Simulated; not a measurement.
Problem. TiPbO₃ (cubic perovskite, Pm-3m) is relaxed with LDA in a plane-wave PAW code. What lattice parameters of the conventional cell result?

Solution. a = 3.884 Å.

Problem. Is it a metal or does it have a gap at this level?

Solution. A gap of 1.51 eV.

Measured, for comparison: a (Å) 3.930 [0 K or low temperature; 0 K; as given in D. I. Bilc, R. Orlando, R. Shaltaf et al., Physical Review B (2008), arXiv:0805.0753] against 3.884. The calculation is for a static lattice.

This is a known high-temperature phase of the composition, computed here at zero pressure and temperature. Symmetry was held in the LDA relaxation. At this level the phase is dynamically unstable (imaginary phonons). No spin polarisation was allowed. Spin–orbit coupling is left out wherever it is not named.

Potentials: the later of the program's two PAW sets.
